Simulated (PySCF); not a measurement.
Molecule: `InChI=1S/H3P/h1H3`.

Atom-mapped SMILES (the numbers label the heavy atoms): `[PH3:1]` (H(Xn): hydrogen on atom n).

Spin–spin couplings on one PBE0-D3(BJ)/def2-SVP geometry, PySCF 2.14.0 with density-fitted response routines, gas phase, non-relativistic, equivalent pairs averaged; isotopes ³¹P, ¹H; functional B3LYP.

Reference values (Hz): ¹J(P1,H(P1)) = 176.2 (measured; gas; Rusakov and Rusakova, Molecules 2022, 27, 6145).

Task: How do the couplings (Hz) change with the basis set? Times are CPU seconds on shared hosts with different chips, so compare them loosely. Far from the basis limit: 6-31G*, pcJ-0, def2-TZVP, cc-pVTZ.

Result: 
| basis set | functions | ¹J(P1,H(P1)) | abs. error | core-s |
| --- | --- | --- | --- | --- |
| 6-31G* | 24 | 176.6 | 0.4 | 0.9 |
| pcJ-0 | 26 | 89.5 | 86.7 | 1.1 |
| def2-TZVP | 55 | 142.6 | 33.6 | 1.4 |
| pcJ-1 | 61 | 163.9 | 12.3 | 0.71 |
| cc-pVTZ | 76 | 115.8 | 60.4 | 1.9 |
| pcJ-2 | 126 | 163.0 | 13.2 | 4.9 |
| aug-cc-pVTZ-J | 128 | 163.0 | 13.2 | 4.2 |

Errors compare magnitudes, without vibrational corrections. Closest: 6-31G*; furthest: pcJ-0.

The Fermi-contact term samples the wavefunction at the nucleus, which is why sets with added tight s functions (names with J) are made for couplings. Agreement of an ordinary basis with the reference is then largely a cancellation of errors.

Hardware for the timed runs behind this: one thread of Intel Xeon 6975P-C (where recorded). Some machines were shared with other jobs.
